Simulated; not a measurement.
According to DFT-PBE with PAW potentials, Ga2O3 in the monoclinic phase (C2/m; Pearson symbol mS20) relaxes to a = 12.455 Å, b = 3.083 Å, c = 5.877 Å, β = 103.7°. Ga on 4i has 6 nearest neighbours from 1.97 Å (octahedral); Ga on 4i has 4 nearest neighbours from 1.86 Å (tetrahedral); O on 4i has 3 nearest neighbours from 1.86 Å (trigonal planar). Against the elements it lies at -1.81 eV/atom, with no fitted shifts.

It is gapped at this level: 2.01 eV (smallest direct gap 2.04 eV).

Measured, for comparison: gap (eV) 4.85 [ARPES, indirect, as cited; room temperature; as given in Kelsey A. Mengle, Guangsha Shi, Dylan Bayerl et al., Applied Physics Letters (2016), arXiv:1902.02681] against 2.01 (no spin–orbit coupling). The calculation is for a static lattice.

The PBE relaxation kept the symmetry of its start. The references are the lowest solids computed at this level, not always the standard phases (solids in place of the gases). Scalar-relativistic: spin–orbit coupling is off unless named, which matters more the heavier the elements.

Potentials: the earlier of the program's two PAW sets.
